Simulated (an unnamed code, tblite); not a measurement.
# The cluster CrS₂−: which spin state is lowest

Is the doublet the ground state of the cluster CrS₂−? Other spin states are computed and compared level by level.

Computed with the unnamed code, Gaussian basis. Level: as each input shows.

Plan: quartet, relaxed (GFN1-xTB, GFN2-xTB, PBE0-D4/def2-TZVPD, PBE-D4/def2-TZVPD, r2SCAN-D4/def2-TZVPD, ωB97M-V/def2-TZVPD, HSE06-D4/def2-TZVPD, BLYP-D4/def2-TZVPD, CAM-B3LYP-D4/def2-TZVPD, B3LYP-D4/def2-TZVPD, HF/6-31G, B3LYP-D4/6-31G, CCSD(T)/def2-TZVPPD, MP2/def2-TZVPD, RPA/def2-TZVPD); sextet, relaxed (GFN1-xTB, GFN2-xTB, PBE0-D4/def2-TZVPD, PBE-D4/def2-TZVPD, r2SCAN-D4/def2-TZVPD, ωB97M-V/def2-TZVPD, HSE06-D4/def2-TZVPD, BLYP-D4/def2-TZVPD, CAM-B3LYP-D4/def2-TZVPD, B3LYP-D4/def2-TZVPD, HF/6-31G, B3LYP-D4/6-31G, CCSD(T)/def2-TZVPPD, MP2/def2-TZVPD, RPA/def2-TZVPD); the doublet's energies come from earlier runs.

1 further run of the same task is left out (for a known fault of the program). Runs told in other sessions of the task aren't counted.

### 1 The geometry

The doublet was relaxed beforehand with PBE0-D4/def2-TZVPD. At that level it is the lowest of the isomers that a small search found.

3 atoms, charge -1, spin multiplicity 2.

Atoms are counted from 1 here; the program's logs count them from 0.

Bond lengths: Cr1–S2 2.069 Å, Cr1–S3 2.069 Å. Angles: S2–Cr1–S3 147.5°.

No spin-orbit coupling is included. The ion is computed in the gas phase, without counter-ions or solvent.

### 2 Relaxing the quartet

in.yaml

```yaml
crystal:
  periodic: [false, false, false]
  atoms:
    - {symbol: Cr, position_ang: [-0.188068, 0.205438, 0.266777]}
    - {symbol: S, position_ang: [1.357953, 1.405377, -0.403706]}
    - {symbol: S, position_ang: [-1.169894, -1.610815, 0.136929]}
basis:
  gaussian: {orbitals: def2-TZVPD}
total_charge: -1
magnetization: {spin_polarized: true, initial_magnetization: 3}
hamiltonian: {xc: pbe0, dispersion: d4}
scf: {lower_state_search: "off"}
output: {orbitals: {seedname: orbitals}}
relax: {f_tol: 0.02, max_steps: 100}
```

Run with:

```sh
> dft run in.yaml --threads 4 --pin off --events-out ev --progress --plain --max-ram 3916MiB
```

The program printed, cut to the lines that bear on the results:

```text
Functional definition: PBE0
  name "PBE0"
  cite "Adamo & Barone, J. Chem. Phys. 110, 6158 (1999) doi:10.1063/1.478522"
  cite "Perdew, Burke & Ernzerhof, Phys. Rev. Lett. 77, 3865 (1996) doi:10.1103/PhysRevLett.77.3865"
  parent pbe
[...]
1126 factors; their error is unknown
[...]
mean field -50082.97629123 eV, -1840.5154312420 hartree, gradient 6.5e-6 eV, S^2 4.113714; 0 other end points of the search recorded, 0 dependent functions left out
[...]
reference -50082.97632520 eV, -1840.5154324906 hartree; 30, 27 occupied and 110, 113 virtual orbitals, 1126 factors
[...]
relax step   5: F+E_penalty+E_count = -50083.13055655 eV  Δ(F+E_penalty+E_count) = -1.927e-3 eV  max|allowed force component| = 2.668e-3 eV/Å  Δτ_max = 0.0388 Å  (27 SCF iters, accepted)
Total energy: -50083.13059045 eV, -1840.5211016339 hartree
Atom 0 at    -0.014699     0.016057     0.020849 Å, force     0.001881    -0.002055    -0.002668 eV/Å
Atom 1 at     1.356314     1.601543    -0.298930 Å, force    -0.001940    -0.000165     0.001548 eV/Å
Atom 2 at    -1.341624    -1.617600     0.278082 Å, force     0.000059     0.002219     0.001120 eV/Å
Dipole moment:    -0.014335     0.015659     0.020335 e Å
Checks for a lower state left out: stability, starts, cluster_reference, orbital_swaps, neighbouring_geometries, increment
```

It took 7 s on 4 threads of Intel Xeon 6975P-C, shared host.

Along the way:

```tsv
step	energy from step 1 (eV)	largest force component (eV/Å)
1	0.0000	0.5649
2	-0.0320	0.0958
3	-0.0502	0.2655
4	-0.0587	0.1285
5	-0.0607	0.0027
```

Distances of close pairs at the start and the end, largest changes first:

```tsv
bond	before (Å)	after (Å)	change (Å)
Cr1–S2	2.069	2.120	+0.052
Cr1–S3	2.069	2.120	+0.052
```

### 3 Quartet, first pass, PBE0-D4/def2-SVP

start.molden holds the orbitals of an earlier run on this state, given as this run's starting guess.

in.yaml

```yaml
crystal:
  periodic: [false, false, false]
  atoms:
    - {symbol: Cr, position_ang: [-0.014699, 0.016057, 0.020849]}
    - {symbol: S, position_ang: [1.356314, 1.601543, -0.298930]}
    - {symbol: S, position_ang: [-1.341624, -1.617600, 0.278082]}
basis:
  gaussian: {orbitals: def2-SVP, initial_orbitals: start.molden}
total_charge: -1
magnetization: {spin_polarized: true, initial_magnetization: 3}
hamiltonian: {xc: pbe0, dispersion: d4}
output: {orbitals: {seedname: orbitals}}
```

Same command.

The program printed, cut to the lines that bear on the results:

```text
Functional definition: PBE0
  name "PBE0"
  cite "Adamo & Barone, J. Chem. Phys. 110, 6158 (1999) doi:10.1063/1.478522"
  cite "Perdew, Burke & Ernzerhof, Phys. Rev. Lett. 77, 3865 (1996) doi:10.1103/PhysRevLett.77.3865"
  parent pbe
[...]
675 factors; integrals over basis functions are off by at most 3.9e-4 eV
[...]
mean field -50071.02425260 eV, -1840.0762019238 hartree, gradient 2.0e-5 eV, S^2 4.285948; 4 other end points of the search recorded, 0 dependent functions left out
reference -50071.02429989 eV, -1840.0762036618 hartree; 30, 27 occupied and 37, 40 virtual orbitals, 675 factors
Total energy: -50071.11333284 eV, -1840.0794755621 hartree
```

Run time: 1.1 s. Hardware: 4 threads of Intel Xeon 6975P-C, shared host.

From the report: HOMO -1.13 eV, LUMO 2.09 eV (over both spins); ⟨S²⟩ 4.286 (pure: 3.75). Doubts: spin contamination.

### 4 Quartet, GFN1-xTB

Tight binding, by tblite at 300 K electronic temperature and without a spin-polarisation term:

```python
tblite.interface.Calculator('GFN1-xTB', numbers, positions, charge=-1, uhf=3).singlepoint()
```

Energy -256.6863 eV.

### 5 Quartet, GFN2-xTB

Tight binding, by tblite at 300 K electronic temperature and without a spin-polarisation term:

```python
tblite.interface.Calculator('GFN2-xTB', numbers, positions, charge=-1, uhf=3).singlepoint()
```

Energy -236.7178 eV.

### 6 Quartet, PBE0-D4/def2-TZVPD

Changes to in.yaml since step 3:

```diff
@@ -7,3 +7,3 @@
 basis:
-  gaussian: {orbitals: def2-SVP, initial_orbitals: start.molden}
+  gaussian: {orbitals: def2-TZVPD, initial_orbitals: start.molden}
 total_charge: -1
@@ -11,2 +11,3 @@
 hamiltonian: {xc: pbe0, dispersion: d4}
+scf: {omitted_lower_state_checks: [starts]}
 output: {orbitals: {seedname: orbitals}}
```

Launched as before.

The program printed, cut to the lines that bear on the results:

```text
Functional definition: PBE0
  name "PBE0"
  cite "Adamo & Barone, J. Chem. Phys. 110, 6158 (1999) doi:10.1063/1.478522"
  cite "Perdew, Burke & Ernzerhof, Phys. Rev. Lett. 77, 3865 (1996) doi:10.1103/PhysRevLett.77.3865"
  parent pbe
[...]
1126 factors; their error is unknown
[...]
mean field -50083.04152361 eV, -1840.5178284879 hartree, gradient 2.0e-5 eV, S^2 4.225368; 0 other end points of the search recorded, 0 dependent functions left out
reference -50083.04155751 eV, -1840.5178297336 hartree; 30, 27 occupied and 110, 113 virtual orbitals, 1126 factors
Total energy: -50083.13059045 eV, -1840.5211016339 hartree
Checks for a lower state left out: starts
```

Wall time 1.8 s (4 threads of Intel Xeon 6975P-C, shared host).

From the report: HOMO -2.01 eV, LUMO 1.26 eV (over both spins); ⟨S²⟩ 4.225 (pure: 3.75). Doubts: spin contamination.

### 7 Quartet, PBE-D4/def2-TZVPD

Changes to in.yaml since step 6:

```diff
@@ -10,3 +10,3 @@
 magnetization: {spin_polarized: true, initial_magnetization: 3}
-hamiltonian: {xc: pbe0, dispersion: d4}
+hamiltonian: {xc: pbe, dispersion: d4}
 scf: {omitted_lower_state_checks: [starts]}
```

Launched as before.

The program printed, cut to the lines that bear on the results:

```text
Functional definition: PBE
  name "PBE"
  cite "Perdew, Burke & Ernzerhof, Phys. Rev. Lett. 77, 3865 (1996) doi:10.1103/PhysRevLett.77.3865"
  parent pbe
[...]
1028 factors; their error is unknown
[...]
mean field -50081.60847591 eV, -1840.4651649563 hartree, gradient 1.6e-5 eV, S^2 4.005731; 0 other end points of the search recorded, 0 dependent functions left out
reference -50081.60851802 eV, -1840.4651665039 hartree; 30, 27 occupied and 110, 113 virtual orbitals, 1028 factors
Total energy: -50081.71192716 eV, -1840.4689667195 hartree
Checks for a lower state left out: starts
```

Wall time 0.95 s (4 threads of Intel Xeon 6975P-C, shared host).

From the report: HOMO -0.86 eV, LUMO 0.59 eV (over both spins); ⟨S²⟩ 4.006 (pure: 3.75). Doubts: spin contamination.

### 8 Quartet, r2SCAN-D4/def2-TZVPD

Changes to in.yaml since step 7:

```diff
@@ -10,3 +10,3 @@
 magnetization: {spin_polarized: true, initial_magnetization: 3}
-hamiltonian: {xc: pbe, dispersion: d4}
+hamiltonian: {xc: r2scan, dispersion: d4}
 scf: {omitted_lower_state_checks: [starts]}
```

Launched as before.

The program printed, cut to the lines that bear on the results:

```text
Functional definition: r2SCAN
  name "r2SCAN"
  cite "Furness, Kaplan, Ning, Perdew & Sun, J. Phys. Chem. Lett. 11, 8208 (2020) doi:10.1021/acs.jpclett.0c02405"
  cite "Furness, Kaplan, Ning, Perdew & Sun, J. Phys. Chem. Lett. 11, 9248 (2020) doi:10.1021/acs.jpclett.0c03077"
  parent r2scan
[...]
1028 factors; their error is unknown
[...]
mean field -50094.82902118 eV, -1840.9510110338 hartree, gradient 5.0e-5 eV, S^2 4.168253; 0 other end points of the search recorded, 0 dependent functions left out
reference -50094.82906845 eV, -1840.9510127709 hartree; 30, 27 occupied and 110, 113 virtual orbitals, 1028 factors
Total energy: -50094.85101987 eV, -1840.9518194708 hartree
Checks for a lower state left out: starts
```

Run time: 2 s. Hardware: 4 threads of Intel Xeon 6975P-C, shared host.

From the report: HOMO -1.29 eV, LUMO 0.57 eV (over both spins); ⟨S²⟩ 4.168 (pure: 3.75). Doubts: spin contamination.

### 9 Quartet, ωB97M-V/def2-TZVPD

Changes to in.yaml since step 8:

```diff
@@ -10,3 +10,3 @@
 magnetization: {spin_polarized: true, initial_magnetization: 3}
-hamiltonian: {xc: r2scan, dispersion: d4}
+hamiltonian: {xc: {name: wB97M-V}}
 scf: {omitted_lower_state_checks: [starts]}
```

Same command.

The program printed, cut to the lines that bear on the results:

```text
Functional definition: wB97M-V
  name "wB97M-V"
  cite "Mardirossian & Head-Gordon, J. Chem. Phys. 144, 214110 (2016) doi:10.1063/1.4952647"
  cite "Becke, J. Chem. Phys. 107, 8554 (1997) doi:10.1063/1.475007"
  cite "Vydrov & Van Voorhis, J. Chem. Phys. 133, 244103 (2010) doi:10.1063/1.3521275"
  # Of w^i u^j: cxij and so on, Table III.
[...]
  gx(w, u) = 1 - cx + cx01*u + cx10*w
[...]
1061 factors; their error is unknown
219 factors; integrals over basis functions are off by at most 6.6e-5 eV
[...]
mean field -50092.99311359 eV, -1840.8835426742 hartree, gradient 2.2e-5 eV, S^2 4.132921; 0 other end points of the search recorded, 0 dependent functions left out
reference -50092.99315887 eV, -1840.8835443382 hartree; 30, 27 occupied and 110, 113 virtual orbitals, 1061 factors
Total energy: -50092.99315887 eV, -1840.8835443382 hartree
Checks for a lower state left out: starts
```

Run time: 12 s. Hardware: 4 threads of Intel Xeon 6975P-C, shared host; peak memory 0.86 GiB.

Report: HOMO -3.89 eV, LUMO 2.98 eV (over both spins); ⟨S²⟩ 4.133 (pure: 3.75). Doubts: spin contamination.

### 10 Quartet, HSE06-D4/def2-TZVPD

Changes to in.yaml since step 9:

```diff
@@ -10,3 +10,3 @@
 magnetization: {spin_polarized: true, initial_magnetization: 3}
-hamiltonian: {xc: {name: wB97M-V}}
+hamiltonian: {xc: hse06, dispersion: d4}
 scf: {omitted_lower_state_checks: [starts]}
```

Same command.

The program printed, cut to the lines that bear on the results:

```text
Functional definition: HSE06
  name "HSE06"
  cite "Heyd, Scuseria & Ernzerhof, J. Chem. Phys. 118, 8207 (2003) doi:10.1063/1.1564060"
  cite "Krukau, Vydrov, Izmaylov & Scuseria, J. Chem. Phys. 125, 224106 (2006) doi:10.1063/1.2404663"
  cite "Heyd & Scuseria, J. Chem. Phys. 120, 7274 (2004) doi:10.1063/1.1668634"
  cite "Ernzerhof & Perdew, J. Chem. Phys. 109, 3313 (1998) doi:10.1063/1.476928"
[...]
1126 factors; their error is unknown
78 factors; integrals over basis functions are off by at most 5.0e-5 eV
[...]
mean field -50082.46143268 eV, -1840.4965105395 hartree, gradient 1.0e-5 eV, S^2 4.231801; 0 other end points of the search recorded, 0 dependent functions left out
reference -50082.46147788 eV, -1840.4965122004 hartree; 30, 27 occupied and 110, 113 virtual orbitals, 1126 factors
Total energy: -50082.54718232 eV, -1840.4996617807 hartree
Checks for a lower state left out: starts
```

Run time: 1.7 s. Hardware: 4 threads of Intel Xeon 6975P-C, shared host.

From the report: HOMO -1.64 eV, LUMO 0.90 eV (over both spins); ⟨S²⟩ 4.232 (pure: 3.75). Doubts: spin contamination.

### 11 Quartet, BLYP-D4/def2-TZVPD

Changes to in.yaml since step 10:

```diff
@@ -10,3 +10,3 @@
 magnetization: {spin_polarized: true, initial_magnetization: 3}
-hamiltonian: {xc: hse06, dispersion: d4}
+hamiltonian: {xc: {name: BLYP}, dispersion: d4}
 scf: {omitted_lower_state_checks: [starts]}
```

The command is unchanged.

The program printed, cut to the lines that bear on the results:

```text
Functional definition: BLYP
  name "BLYP"
  cite "Becke, Phys. Rev. A 38, 3098 (1988) doi:10.1103/PhysRevA.38.3098"
  cite "Lee, Yang & Parr, Phys. Rev. B 37, 785 (1988) doi:10.1103/PhysRevB.37.785"
[...]
1028 factors; their error is unknown
[...]
mean field -50098.24210885 eV, -1841.0764396922 hartree, gradient 1.1e-5 eV, S^2 3.953966; 0 other end points of the search recorded, 0 dependent functions left out
reference -50098.24237166 eV, -1841.0764493501 hartree; 30, 27 occupied and 110, 113 virtual orbitals, 1028 factors
Total energy: -50098.45777740 eV, -1841.0843653651 hartree
Checks for a lower state left out: starts
```

Wall time 1.1 s (4 threads of Intel Xeon 6975P-C, shared host).

HOMO -0.67 eV, LUMO 0.76 eV (over both spins); ⟨S²⟩ 3.954 (pure: 3.75). Doubts: spin contamination.

### 12 Quartet, CAM-B3LYP-D4/def2-TZVPD

Changes to in.yaml since step 11:

```diff
@@ -10,3 +10,3 @@
 magnetization: {spin_polarized: true, initial_magnetization: 3}
-hamiltonian: {xc: {name: BLYP}, dispersion: d4}
+hamiltonian: {xc: {name: CAM-B3LYP}, dispersion: d4}
 scf: {omitted_lower_state_checks: [starts]}
```

Same command.

The program printed, cut to the lines that bear on the results:

```text
Functional definition: CAM-B3LYP
  name "CAM-B3LYP"
  cite "Yanai, Tew & Handy, Chem. Phys. Lett. 393, 51 (2004) doi:10.1016/j.cplett.2004.06.011"
  cite "Iikura, Tsuneda, Yanai & Hirao, J. Chem. Phys. 115, 3540 (2001) doi:10.1063/1.1383587"
  cite "Becke, Phys. Rev. A 38, 3098 (1988) doi:10.1103/PhysRevA.38.3098"
  cite "Lee, Yang & Parr, Phys. Rev. B 37, 785 (1988) doi:10.1103/PhysRevB.37.785"
[...]
1079 factors; their error is unknown
258 factors; integrals over basis functions are off by at most 4.0e-5 eV
[...]
mean field -50098.01450868 eV, -1841.0680755402 hartree, gradient 1.7e-5 eV, S^2 4.158924; 0 other end points of the search recorded, 0 dependent functions left out
reference -50098.01460844 eV, -1841.0680792060 hartree; 30, 27 occupied and 110, 113 virtual orbitals, 1079 factors
Total energy: -50098.10932477 eV, -1841.0715599671 hartree
Checks for a lower state left out: starts
```

Wall time 3.8 s (4 threads of Intel Xeon 6975P-C, shared host); peak memory 0.72 GiB.

From the report: HOMO -3.05 eV, LUMO 2.21 eV (over both spins); ⟨S²⟩ 4.159 (pure: 3.75). Doubts: spin contamination.

### 13 Quartet, B3LYP-D4/def2-TZVPD

Changes to in.yaml since step 12:

```diff
@@ -10,3 +10,3 @@
 magnetization: {spin_polarized: true, initial_magnetization: 3}
-hamiltonian: {xc: {name: CAM-B3LYP}, dispersion: d4}
+hamiltonian: {xc: {name: B3LYP}, dispersion: d4}
 scf: {omitted_lower_state_checks: [starts]}
```

Same command.

The program printed, cut to the lines that bear on the results:

```text
Functional definition: B3LYP
  name "B3LYP"
  cite "Stephens, Devlin, Chabalowski & Frisch, J. Phys. Chem. 98, 11623 (1994) doi:10.1021/j100096a001"
  cite "Becke, Phys. Rev. A 38, 3098 (1988) doi:10.1103/PhysRevA.38.3098"
  cite "Lee, Yang & Parr, Phys. Rev. B 37, 785 (1988) doi:10.1103/PhysRevB.37.785"
  cite "Vosko, Wilk & Nusair, Can. J. Phys. 58, 1200 (1980) doi:10.1139/p80-159"
[...]
1079 factors; their error is unknown
[...]
mean field -50098.02514234 eV, -1841.0684663197 hartree, gradient 1.6e-5 eV, S^2 4.115115; 0 other end points of the search recorded, 0 dependent functions left out
reference -50098.02534486 eV, -1841.0684737624 hartree; 30, 27 occupied and 110, 113 virtual orbitals, 1079 factors
Total energy: -50098.19707266 eV, -1841.0747846426 hartree
Checks for a lower state left out: starts
```

Wall time 1.6 s (4 threads of Intel Xeon 6975P-C, shared host).

HOMO -1.87 eV, LUMO 1.13 eV (over both spins); ⟨S²⟩ 4.115 (pure: 3.75). Doubts: spin contamination.

(Part 1 of 3 ends here.)
